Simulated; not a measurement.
Data sheet: CsCl (DFT)

CsCl:
```xyz
2
Lattice="4.1404 0.0000 0.0000 0.0000 4.1404 0.0000 0.0000 0.0000 4.1404" Properties=species:S:1:pos:R:3 pbc="T T T"
Cs     0.0000     0.0000     0.0000
Cl     2.0702     2.0702     2.0702
```

Space group Pm-3m (No. 221), CsCl type; conventional cell a = b = c = 4.140 Å, α = β = γ = 90.00°.

Method: DFT-r²SCAN with PAW potentials. Structure relaxed to zero pressure with the same functional. Other levels are named where they apply.

### Cell and energy

```
Property                                                      Result
-----------------------------------------------------  -------------
Volume per atom                                             35.49 Å³
Density                                                   3.94 g/cm³
Formation energy from the elements (no fitted shifts)  -2.19 eV/atom
```

### Electronic structure

```
Property                                                                                             Result
------------------------------------------------  ---------------------------------------------------------
Band gap                                                                                   5.91 eV (direct)
Valence-band maximum                                                                                   at Γ
Conduction-band minimum                                                                                at Γ
Electron effective mass, band 1 of 2 at the edge   1.3 along [100], 0.78 along [110], 0.56 along [111] (mₑ)
Electron effective mass, band 2 of 2 at the edge  0.36 along [100], 0.44 along [110], 0.56 along [111] (mₑ)
Hole effective mass, band 1 of 3 at the edge         4.2 along [100], 4.2 along [110], 3.2 along [111] (mₑ)
Hole effective mass, band 2 of 3 at the edge         4.2 along [100], 2.8 along [110], 3.2 along [111] (mₑ)
Hole effective mass, band 3 of 3 at the edge      0.64 along [100], 0.69 along [110], 0.70 along [111] (mₑ)
```

### Mechanics

```
Quantity                              Result
----------------------------------  --------
Bulk modulus (Birch–Murnaghan fit)  18.3 GPa
Pressure derivative B′                   5.2
```

Measured values beside these (the calculation is for a static lattice, so differences also hold thermal and zero-point effects unless the basis says static lattice):

```tsv
quantity	measured	r²SCAN	basis and source
B₀ (GPa)	18.2	18.3	room temperature; as given in arXiv:1605.08080
ΔH_f (eV/atom)	-2.29	-2.19	room temperature; 298 K; as given in McBride, Gordon, Reno, NASA TM-4513 (1993)
```

The cell was relaxed with r²SCAN under the symmetry of its start. The references are the lowest solids computed at this level, not always the standard phases (solids in place of the gases). Spin–orbit coupling is left out wherever it is not named.

Potentials: the later of the program's two PAW sets.
